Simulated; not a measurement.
With PBEsol (plane waves, PAW), Se in the trigonal Se type structure (P3_121) relaxes to a = 4.037 Å, c = 5.123 Å. Se has 2 nearest neighbours from 2.44 Å (bent).

The Kohn–Sham gap is 0.39 eV (indirect). The valence maximum lies on the L–H line, 79 % of the way from L and the conduction minimum at H (2 equivalent valleys).

Measured, for comparison: gap (eV) 1.95 [optical gap; temperature not stated; as given in Hadeel Moustafa, Jiban Kangsabanik, Fabian Bertoldo et al., Physical Review Materials (2024), arXiv:2306.05092] against 0.39 (no spin–orbit coupling). The calculation is for a static lattice.

The PBEsol relaxation kept the symmetry of its start. A crystal of weakly bound chains computed without a dispersion correction: the cell and the soft elastic constants depend strongly on that. Scalar-relativistic: spin–orbit coupling is off unless named, which matters more the heavier the elements.

Potentials: the later of the program's two PAW sets.
